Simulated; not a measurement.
# SiPNH (quartet): PBE, r2SCAN, PBE0, B3LYP, wB97M-V, B2PLYP over vertical spin and charge gaps, cc-pVTZ, part 2 of 3

Gaussian basis; cc-pVTZ, all electrons in the functionals, frozen cores in the correlation of double hybrids and RPA. Earlier steps stand in the parts before.

### Step 15. PBE0, charge 1, triplet

Contents of in.yaml:

```yaml
crystal:
  periodic: [false, false, false]
  atoms:
    - {symbol: N, position_ang: [0.000000, -0.653684, 1.908908]}
    - {symbol: Si, position_ang: [0.000000, 0.424943, 0.615445]}
    - {symbol: P, position_ang: [0.000000, -0.150432, -1.453120]}
    - {symbol: H, position_ang: [0.000000, 1.865832, 0.978241]}
basis:
  gaussian: {orbitals: cc-pVTZ}
total_charge: 1
magnetization: {spin_polarized: true, initial_magnetization: 2}
hamiltonian: {xc: {name: PBE0}}
output: {orbitals: {seedname: orbitals}}
```

Started as:

```sh
$ dft run in.yaml --threads 2 --pin off --events-out ev --progress --plain --max-ram 24576MiB --backend cuda --devices 0, --max-vram 18GiB
```

What it wrote, shortened:

```text
Functional definition: PBE0
  name "PBE0"
  cite "Adamo & Barone, J. Chem. Phys. 110, 6158 (1999) doi:10.1063/1.478522"
  cite "Perdew, Burke & Ernzerhof, Phys. Rev. Lett. 77, 3865 (1996) doi:10.1103/PhysRevLett.77.3865"
  parent pbe
[...]
806 factors; their error is unknown
[...]
mean field -18651.29288759 eV, -685.4223713186 hartree, gradient 2.2e-6 eV, S^2 2.786590; 12 other end points of the search recorded, 0 dependent functions left out
reference -18651.29290983 eV, -685.4223721360 hartree; 19, 17 occupied and 93, 95 virtual orbitals, 806 factors
Total energy: -18651.29290983 eV, -685.4223721360 hartree
```

It took 16 s on 1 × H100 (card shared with other runs) with 2 threads of AMD EPYC 7R13, shared host; peak host memory 0.78 GiB.

From the report: ⟨S²⟩ of the determinant 2.787 (pure triplet: 2.00). The determinant is far from a pure spin state, so its energy mixes those of several spin states (harmless only where they are near-degenerate, as at dissociation).

From charge 0, quartet: +9.566 eV.

### Step 16. PBE0, charge 1, quintet

Changes to in.yaml since step 15:

```diff
@@ -10,4 +10,4 @@
 total_charge: 1
-magnetization: {spin_polarized: true, initial_magnetization: 2}
+magnetization: {spin_polarized: true, initial_magnetization: 4}
 hamiltonian: {xc: {name: PBE0}}
-output: {orbitals: {seedname: orbitals}}
+output: {forces: true, orbitals: {seedname: orbitals}}
```

The command is unchanged.

What it wrote, shortened:

```text
Functional definition: PBE0
  name "PBE0"
  cite "Adamo & Barone, J. Chem. Phys. 110, 6158 (1999) doi:10.1063/1.478522"
  cite "Perdew, Burke & Ernzerhof, Phys. Rev. Lett. 77, 3865 (1996) doi:10.1103/PhysRevLett.77.3865"
  parent pbe
[...]
806 factors; their error is unknown
[...]
mean field -18651.28404986 eV, -685.4220465381 hartree, gradient 2.3e-5 eV, S^2 6.011581; 3 other end points of the search recorded, 0 dependent functions left out
[...]
Total energy: -18651.28407284 eV, -685.4220473824 hartree
Atom 0 at     0.000000    -0.653684     1.908908 Å, force    -0.000000    -1.679382     2.131133 eV/Å
Atom 1 at     0.000000     0.424943     0.615445 Å, force     0.000000     2.032521    -1.137070 eV/Å
Atom 2 at     0.000000    -0.150432    -1.453120 Å, force    -0.000000    -0.323865    -1.100121 eV/Å
Atom 3 at     0.000000     1.865832     0.978241 Å, force    -0.000000    -0.029274     0.106057 eV/Å
Dipole moment:    -0.000000     0.353780    -0.107890 e Å
```

Run time: 15 s. Hardware: 1 × H100 (card shared with other runs) with 2 threads of AMD EPYC 7R13, shared host; peak host memory 0.79 GiB.

From the report: ⟨S²⟩ of the determinant 6.012 (pure quintet: 6.00).

From charge 0, quartet: +9.575 eV.

### Step 17. B3LYP, charge 0, quartet

Changes to in.yaml since step 16:

```diff
@@ -9,5 +9,3 @@
   gaussian: {orbitals: cc-pVTZ}
-total_charge: 1
-magnetization: {spin_polarized: true, initial_magnetization: 4}
-hamiltonian: {xc: {name: PBE0}}
-output: {forces: true, orbitals: {seedname: orbitals}}
+magnetization: {spin_polarized: true, initial_magnetization: 3}
+hamiltonian: {xc: {name: B3LYP}}
```

Same command.

What it wrote, shortened:

```text
Functional definition: B3LYP
  name "B3LYP"
  cite "Stephens, Devlin, Chabalowski & Frisch, J. Phys. Chem. 98, 11623 (1994) doi:10.1021/j100096a001"
  cite "Becke, Phys. Rev. A 38, 3098 (1988) doi:10.1103/PhysRevA.38.3098"
  cite "Lee, Yang & Parr, Phys. Rev. B 37, 785 (1988) doi:10.1103/PhysRevB.37.785"
  cite "Vosko, Wilk & Nusair, Can. J. Phys. 58, 1200 (1980) doi:10.1139/p80-159"
[...]
787 factors; their error is unknown
[...]
mean field -18670.45470860 eV, -686.1265552523 hartree, gradient 1.2e-5 eV, S^2 3.836410; 0 other end points of the search recorded, 0 dependent functions left out
reference -18670.45492813 eV, -686.1265633199 hartree; 20, 17 occupied and 92, 95 virtual orbitals, 787 factors
Total energy: -18670.45492813 eV, -686.1265633199 hartree
```

It took 6 s on 1 × H100 (card shared with other runs) with 2 threads of AMD EPYC 7R13, shared host; peak host memory 0.78 GiB.

From the report: ⟨S²⟩ of the determinant 3.836 (pure quartet: 3.75).

### Step 18. B3LYP, charge 0, doublet

Changes to in.yaml since step 17:

```diff
@@ -9,3 +9,3 @@
   gaussian: {orbitals: cc-pVTZ}
-magnetization: {spin_polarized: true, initial_magnetization: 3}
+magnetization: {spin_polarized: true, initial_magnetization: 1}
 hamiltonian: {xc: {name: B3LYP}}
```

The command is unchanged.

What it wrote, shortened:

```text
Functional definition: B3LYP
  name "B3LYP"
  cite "Stephens, Devlin, Chabalowski & Frisch, J. Phys. Chem. 98, 11623 (1994) doi:10.1021/j100096a001"
  cite "Becke, Phys. Rev. A 38, 3098 (1988) doi:10.1103/PhysRevA.38.3098"
  cite "Lee, Yang & Parr, Phys. Rev. B 37, 785 (1988) doi:10.1103/PhysRevB.37.785"
  cite "Vosko, Wilk & Nusair, Can. J. Phys. 58, 1200 (1980) doi:10.1139/p80-159"
[...]
787 factors; their error is unknown
[...]
mean field -18670.28397089 eV, -686.1202807573 hartree, gradient 1.4e-5 eV, S^2 1.788028; 9 other end points of the search recorded, 0 dependent functions left out
reference -18670.28419002 eV, -686.1202888101 hartree; 19, 18 occupied and 93, 94 virtual orbitals, 787 factors
Total energy: -18670.28419002 eV, -686.1202888101 hartree
```

Wall time 22 s (1 × H100 (card shared with other runs) with 2 threads of AMD EPYC 7R13, shared host); peak host memory 0.79 GiB.

From the report: ⟨S²⟩ of the determinant 1.788 (pure doublet: 0.75). The determinant is far from a pure spin state, so its energy mixes those of several spin states (harmless only where they are near-degenerate, as at dissociation).

From charge 0, quartet: +0.171 eV.

### Step 19. B3LYP, charge 0, sextet

Changes to in.yaml since step 18:

```diff
@@ -9,3 +9,3 @@
   gaussian: {orbitals: cc-pVTZ}
-magnetization: {spin_polarized: true, initial_magnetization: 1}
+magnetization: {spin_polarized: true, initial_magnetization: 5}
 hamiltonian: {xc: {name: B3LYP}}
```

Launched as before.

What it wrote, shortened:

```text
Functional definition: B3LYP
  name "B3LYP"
  cite "Stephens, Devlin, Chabalowski & Frisch, J. Phys. Chem. 98, 11623 (1994) doi:10.1021/j100096a001"
  cite "Becke, Phys. Rev. A 38, 3098 (1988) doi:10.1103/PhysRevA.38.3098"
  cite "Lee, Yang & Parr, Phys. Rev. B 37, 785 (1988) doi:10.1103/PhysRevB.37.785"
  cite "Vosko, Wilk & Nusair, Can. J. Phys. 58, 1200 (1980) doi:10.1139/p80-159"
[...]
787 factors; their error is unknown
[...]
mean field -18667.02083237 eV, -686.0003626285 hartree, gradient 5.3e-5 eV, S^2 8.763229; 1 other end points of the search recorded, 0 dependent functions left out
reference -18667.02105552 eV, -686.0003708292 hartree; 21, 16 occupied and 91, 96 virtual orbitals, 787 factors
Total energy: -18667.02105552 eV, -686.0003708292 hartree
```

Wall time 3.6 s (1 × H100 (card shared with other runs) with 2 threads of AMD EPYC 7R13, shared host); peak host memory 0.78 GiB.

From the report: ⟨S²⟩ of the determinant 8.763 (pure sextet: 8.75).

From charge 0, quartet: +3.434 eV.

### Step 20. B3LYP, charge 1, triplet

Changes to in.yaml since step 19:

```diff
@@ -9,3 +9,4 @@
   gaussian: {orbitals: cc-pVTZ}
-magnetization: {spin_polarized: true, initial_magnetization: 5}
+total_charge: 1
+magnetization: {spin_polarized: true, initial_magnetization: 2}
 hamiltonian: {xc: {name: B3LYP}}
```

Launched as before.

What it wrote, shortened:

```text
Functional definition: B3LYP
  name "B3LYP"
  cite "Stephens, Devlin, Chabalowski & Frisch, J. Phys. Chem. 98, 11623 (1994) doi:10.1021/j100096a001"
  cite "Becke, Phys. Rev. A 38, 3098 (1988) doi:10.1103/PhysRevA.38.3098"
  cite "Lee, Yang & Parr, Phys. Rev. B 37, 785 (1988) doi:10.1103/PhysRevB.37.785"
  cite "Vosko, Wilk & Nusair, Can. J. Phys. 58, 1200 (1980) doi:10.1139/p80-159"
[...]
787 factors; their error is unknown
[...]
mean field -18660.90802689 eV, -685.7757211703 hartree, gradient 6.6e-6 eV, S^2 2.699549; 19 other end points of the search recorded, 0 dependent functions left out
reference -18660.90822678 eV, -685.7757285162 hartree; 19, 17 occupied and 93, 95 virtual orbitals, 787 factors
Total energy: -18660.90822678 eV, -685.7757285162 hartree
```

Run time: 39 s. Hardware: 1 × H100 (card shared with other runs) with 2 threads of AMD EPYC 7R13, shared host; peak host memory 0.78 GiB.

From the report: ⟨S²⟩ of the determinant 2.700 (pure triplet: 2.00). The determinant is far from a pure spin state, so its energy mixes those of several spin states (harmless only where they are near-degenerate, as at dissociation).

From charge 0, quartet: +9.547 eV.

### Step 21. B3LYP, charge 1, quintet

Changes to in.yaml since step 20:

```diff
@@ -10,3 +10,3 @@
 total_charge: 1
-magnetization: {spin_polarized: true, initial_magnetization: 2}
+magnetization: {spin_polarized: true, initial_magnetization: 4}
 hamiltonian: {xc: {name: B3LYP}}
```

Launched as before.

What it wrote, shortened:

```text
Functional definition: B3LYP
  name "B3LYP"
  cite "Stephens, Devlin, Chabalowski & Frisch, J. Phys. Chem. 98, 11623 (1994) doi:10.1021/j100096a001"
  cite "Becke, Phys. Rev. A 38, 3098 (1988) doi:10.1103/PhysRevA.38.3098"
  cite "Lee, Yang & Parr, Phys. Rev. B 37, 785 (1988) doi:10.1103/PhysRevB.37.785"
  cite "Vosko, Wilk & Nusair, Can. J. Phys. 58, 1200 (1980) doi:10.1139/p80-159"
[...]
787 factors; their error is unknown
[...]
mean field -18660.77242166 eV, -685.7707377703 hartree, gradient 2.2e-5 eV, S^2 6.009206; 3 other end points of the search recorded, 0 dependent functions left out
reference -18660.77262035 eV, -685.7707450720 hartree; 20, 16 occupied and 92, 96 virtual orbitals, 787 factors
Total energy: -18660.77262035 eV, -685.7707450720 hartree
```

Wall time 11 s (1 × H100 (card shared with other runs) with 2 threads of AMD EPYC 7R13, shared host); peak host memory 0.78 GiB.

From the report: ⟨S²⟩ of the determinant 6.009 (pure quintet: 6.00).

From charge 0, quartet: +9.682 eV.

### Step 22. wB97M-V, charge 0, quartet

Changes to in.yaml since step 21:

```diff
@@ -9,4 +9,4 @@
   gaussian: {orbitals: cc-pVTZ}
-total_charge: 1
-magnetization: {spin_polarized: true, initial_magnetization: 4}
-hamiltonian: {xc: {name: B3LYP}}
+magnetization: {spin_polarized: true, initial_magnetization: 3}
+hamiltonian: {xc: {name: wB97M-V}}
+output: {orbitals: {seedname: orbitals}}
```

The command is unchanged.

What it wrote, shortened:

```text
Functional definition: wB97M-V
  name "wB97M-V"
  cite "Mardirossian & Head-Gordon, J. Chem. Phys. 144, 214110 (2016) doi:10.1063/1.4952647"
  cite "Becke, J. Chem. Phys. 107, 8554 (1997) doi:10.1063/1.475007"
  cite "Vydrov & Van Voorhis, J. Chem. Phys. 133, 244103 (2010) doi:10.1063/1.3521275"
  # Of w^i u^j: cxij and so on, Table III.
[...]
  gx(w, u) = 1 - cx + cx01*u + cx10*w
[...]
      + integral(e_c_pw_mod_opposite_spin*gos(b97_w_opposite, b97_u_opposite)) + vv10(b, c)
784 factors; their error is unknown
145 factors; integrals over basis functions are off by at most 4.5e-5 eV
[...]
mean field -18667.69855457 eV, -686.0252684599 hartree, gradient 4.8e-5 eV, S^2 3.863597; 3 other end points of the search recorded, 0 dependent functions left out
reference -18667.69858953 eV, -686.0252697448 hartree; 20, 17 occupied and 92, 95 virtual orbitals, 784 factors
Total energy: -18667.69858953 eV, -686.0252697448 hartree
```

Run time: 6 s. Hardware: 1 × H100 (card shared with other runs) with 2 threads of AMD EPYC 7R13, shared host; peak host memory 0.85 GiB.

From the report: ⟨S²⟩ of the determinant 3.864 (pure quartet: 3.75).

### Step 23. wB97M-V, charge 0, doublet

Changes to in.yaml since step 22:

```diff
@@ -9,3 +9,3 @@
   gaussian: {orbitals: cc-pVTZ}
-magnetization: {spin_polarized: true, initial_magnetization: 3}
+magnetization: {spin_polarized: true, initial_magnetization: 1}
 hamiltonian: {xc: {name: wB97M-V}}
```

Launched as before.

What it wrote, shortened:

```text
Functional definition: wB97M-V
  name "wB97M-V"
  cite "Mardirossian & Head-Gordon, J. Chem. Phys. 144, 214110 (2016) doi:10.1063/1.4952647"
  cite "Becke, J. Chem. Phys. 107, 8554 (1997) doi:10.1063/1.475007"
  cite "Vydrov & Van Voorhis, J. Chem. Phys. 133, 244103 (2010) doi:10.1063/1.3521275"
  # Of w^i u^j: cxij and so on, Table III.
[...]
  gx(w, u) = 1 - cx + cx01*u + cx10*w
[...]
      + integral(e_c_pw_mod_opposite_spin*gos(b97_w_opposite, b97_u_opposite)) + vv10(b, c)
784 factors; their error is unknown
145 factors; integrals over basis functions are off by at most 4.5e-5 eV
[...]
mean field -18667.42553519 eV, -686.0152351826 hartree, gradient 1.1e-5 eV, S^2 1.739907; 9 other end points of the search recorded, 0 dependent functions left out
reference -18667.42557031 eV, -686.0152364735 hartree; 19, 18 occupied and 93, 94 virtual orbitals, 784 factors
Total energy: -18667.42557031 eV, -686.0152364735 hartree
```

Run time: 19 s. Hardware: 1 × H100 (card shared with other runs) with 2 threads of AMD EPYC 7R13, shared host; peak host memory 0.87 GiB.

From the report: ⟨S²⟩ of the determinant 1.740 (pure doublet: 0.75). The determinant is far from a pure spin state, so its energy mixes those of several spin states (harmless only where they are near-degenerate, as at dissociation).

From charge 0, quartet: +0.273 eV.

### Step 24. wB97M-V, charge 0, sextet

Changes to in.yaml since step 23:

```diff
@@ -9,3 +9,3 @@
   gaussian: {orbitals: cc-pVTZ}
-magnetization: {spin_polarized: true, initial_magnetization: 1}
+magnetization: {spin_polarized: true, initial_magnetization: 5}
 hamiltonian: {xc: {name: wB97M-V}}
```

Launched as before.

What it wrote, shortened:

```text
Functional definition: wB97M-V
  name "wB97M-V"
  cite "Mardirossian & Head-Gordon, J. Chem. Phys. 144, 214110 (2016) doi:10.1063/1.4952647"
  cite "Becke, J. Chem. Phys. 107, 8554 (1997) doi:10.1063/1.475007"
  cite "Vydrov & Van Voorhis, J. Chem. Phys. 133, 244103 (2010) doi:10.1063/1.3521275"
  # Of w^i u^j: cxij and so on, Table III.
[...]
  gx(w, u) = 1 - cx + cx01*u + cx10*w
[...]
      + integral(e_c_pw_mod_opposite_spin*gos(b97_w_opposite, b97_u_opposite)) + vv10(b, c)
784 factors; their error is unknown
145 factors; integrals over basis functions are off by at most 4.5e-5 eV
[...]
mean field -18664.34395213 eV, -685.9019890941 hartree, gradient 1.7e-5 eV, S^2 8.759409; 2 other end points of the search recorded, 0 dependent functions left out
reference -18664.34398723 eV, -685.9019903839 hartree; 21, 16 occupied and 91, 96 virtual orbitals, 784 factors
Total energy: -18664.34398723 eV, -685.9019903839 hartree
```

Wall time 4.6 s (1 × H100 (card shared with other runs) with 2 threads of AMD EPYC 7R13, shared host); peak host memory 0.86 GiB.

From the report: ⟨S²⟩ of the determinant 8.759 (pure sextet: 8.75).

From charge 0, quartet: +3.355 eV.

### Step 25. wB97M-V, charge 1, triplet

Changes to in.yaml since step 24:

```diff
@@ -9,3 +9,4 @@
   gaussian: {orbitals: cc-pVTZ}
-magnetization: {spin_polarized: true, initial_magnetization: 5}
+total_charge: 1
+magnetization: {spin_polarized: true, initial_magnetization: 2}
 hamiltonian: {xc: {name: wB97M-V}}
```

The command is unchanged.

What it wrote, shortened:

```text
Functional definition: wB97M-V
  name "wB97M-V"
  cite "Mardirossian & Head-Gordon, J. Chem. Phys. 144, 214110 (2016) doi:10.1063/1.4952647"
  cite "Becke, J. Chem. Phys. 107, 8554 (1997) doi:10.1063/1.475007"
  cite "Vydrov & Van Voorhis, J. Chem. Phys. 133, 244103 (2010) doi:10.1063/1.3521275"
  # Of w^i u^j: cxij and so on, Table III.
[...]
  gx(w, u) = 1 - cx + cx01*u + cx10*w
[...]
      + integral(e_c_pw_mod_opposite_spin*gos(b97_w_opposite, b97_u_opposite)) + vv10(b, c)
784 factors; their error is unknown
145 factors; integrals over basis functions are off by at most 4.5e-5 eV
[...]
mean field -18658.22633019 eV, -685.6771706344 hartree, gradient 7.5e-6 eV, S^2 2.733973; 14 other end points of the search recorded, 0 dependent functions left out
reference -18658.22636622 eV, -685.6771719586 hartree; 19, 17 occupied and 93, 95 virtual orbitals, 784 factors
Total energy: -18658.22636622 eV, -685.6771719586 hartree
```

It took 51 s on 1 × H100 (card shared with other runs) with 2 threads of AMD EPYC 7R13, shared host; peak host memory 0.87 GiB.

From the report: ⟨S²⟩ of the determinant 2.734 (pure triplet: 2.00). The determinant is far from a pure spin state, so its energy mixes those of several spin states (harmless only where they are near-degenerate, as at dissociation).

From charge 0, quartet: +9.472 eV.

### Step 26. wB97M-V, charge 1, quintet

Changes to in.yaml since step 25:

```diff
@@ -10,4 +10,4 @@
 total_charge: 1
-magnetization: {spin_polarized: true, initial_magnetization: 2}
+magnetization: {spin_polarized: true, initial_magnetization: 4}
 hamiltonian: {xc: {name: wB97M-V}}
-output: {orbitals: {seedname: orbitals}}
+output: {forces: true, orbitals: {seedname: orbitals}}
```

Same command.

What it wrote:

```text
Functional definition: wB97M-V
  name "wB97M-V"
  cite "Mardirossian & Head-Gordon, J. Chem. Phys. 144, 214110 (2016) doi:10.1063/1.4952647"
  cite "Becke, J. Chem. Phys. 107, 8554 (1997) doi:10.1063/1.475007"
  cite "Vydrov & Van Voorhis, J. Chem. Phys. 133, 244103 (2010) doi:10.1063/1.3521275"
  # Of w^i u^j: cxij and so on, Table III.
  parameter omega = 0.3/bohr
  parameter cx = 0.15
  parameter cx01 = 1.007
  parameter cx10 = 0.259
  parameter css00 = 0.443
  parameter css04 = -1.437
  parameter css10 = -4.535
  parameter css20 = -3.390
  parameter css43 = 4.278
  parameter cos00 = 1.000
  parameter cos10 = 1.358
  parameter cos20 = 2.924
  parameter cos21 = -8.812
  parameter cos60 = -1.390
  parameter cos61 = 9.142
  parameter b = 6.0
  parameter c = 0.01
  gx(w, u) = 1 - cx + cx01*u + cx10*w
  gss(w, u) = css00 + css04*u^4 + css10*w + css20*w^2 + css43*w^4*u^3
  gos(w, u) = cos00 + cos10*w + (cos20 + cos21*u)*w^2 + (cos60 + cos61*u)*w^6
  exchange = spin_sum(e_x_unif_sr(omega)*gx(b97_w, b97_u_x)) + cx*exact_x_sr(omega) + exact_x_lr(omega)
  correlation = spin_sum(e_c_pw_mod_same_spin*gss(b97_w, b97_u_same))
      + integral(e_c_pw_mod_opposite_spin*gos(b97_w_opposite, b97_u_opposite)) + vv10(b, c)
784 factors; their error is unknown
145 factors; integrals over basis functions are off by at most 4.5e-5 eV
mean field evaluation 1: about -18643.2361 eV, gradient 5.0e1 eV
mean field evaluation 2: about -18568.9373 eV, gradient 1.0e2 eV
mean field evaluation 4: about -18656.7037 eV, gradient 5.8e0 eV
mean field evaluation 8: about -18657.3183 eV, gradient 8.4e-1 eV
mean field evaluation 16: about -18657.5054 eV, gradient 3.0e-2 eV
mean field evaluation 32: about -18658.1113 eV, gradient 5.8e0 eV
mean field -18658.28956074 eV, -685.6794943143 hartree, gradient 2.3e-5 eV, S^2 6.008159; 2 other end points of the search recorded, 0 dependent functions left out
the calculation of the forces begins
reference -18658.28959632 eV, -685.6794956219 hartree; 20, 16 occupied and 92, 96 virtual orbitals, 784 factors
Total energy: -18658.28959632 eV, -685.6794956219 hartree
Atom 0 at     0.000000    -0.653684     1.908908 Å, force     0.000000    -1.633776     2.082700 eV/Å
Atom 1 at     0.000000     0.424943     0.615445 Å, force    -0.000000     2.200338    -1.138060 eV/Å
Atom 2 at     0.000000    -0.150432    -1.453120 Å, force     0.000000    -0.312600    -1.016158 eV/Å
Atom 3 at     0.000000     1.865832     0.978241 Å, force    -0.000000    -0.253963     0.071518 eV/Å
Dipole moment:    -0.000000     0.345222    -0.115133 e Å
```

Wall time 6.5 s (1 × H100 (card shared with other runs) with 2 threads of AMD EPYC 7R13, shared host); peak host memory 0.88 GiB.

From the report: ⟨S²⟩ of the determinant 6.008 (pure quintet: 6.00).

From charge 0, quartet: +9.409 eV.

### Step 27. B2PLYP, charge 0, quartet

Changes to in.yaml since step 26:

```diff
@@ -9,5 +9,4 @@
   gaussian: {orbitals: cc-pVTZ}
-total_charge: 1
-magnetization: {spin_polarized: true, initial_magnetization: 4}
-hamiltonian: {xc: {name: wB97M-V}}
-output: {forces: true, orbitals: {seedname: orbitals}}
+magnetization: {spin_polarized: true, initial_magnetization: 3}
+hamiltonian: {xc: {name: B2PLYP}}
+correlation: {electrons: outside_noble_gas}
```

Same command.

What it wrote, shortened:

```text
Functional definition: B2PLYP
  name "B2PLYP"
  cite "Grimme, J. Chem. Phys. 124, 034108 (2006) doi:10.1063/1.2148954"
  cite "Becke, Phys. Rev. A 38, 3098 (1988) doi:10.1103/PhysRevA.38.3098"
  cite "Lee, Yang & Parr, Phys. Rev. B 37, 785 (1988) doi:10.1103/PhysRevB.37.785"
[...]
664 factors; integrals over basis functions are off by at most 1.3e-3 eV
[...]
mean field -18658.29243974 eV, -685.6796001157 hartree, gradient 3.9e-6 eV, S^2 3.970066; 2 other end points of the search recorded, 0 dependent functions left out
11 core orbitals not correlated: weight in the atoms' cores, before any rotation towards them, 1.000 or more for the frozen orbitals, at most 0.000 for the correlated occupied ones
reference -18658.29257940 eV, -685.6796052479 hartree; 9, 6 occupied and 92, 95 virtual orbitals, 664 factors
second order -12.24293673 eV of doubles, -0.00000000 eV of singles
Total energy: -18661.59817231 eV, -685.8010835470 hartree
```

Run time: 4.3 s. Hardware: 1 × H100 (card shared with other runs) with 2 threads of AMD EPYC 7R13, shared host; peak host memory 0.78 GiB.

From the report: ⟨S²⟩ of the determinant 3.970 (pure quartet: 3.75).

[end of part 2 of 3]
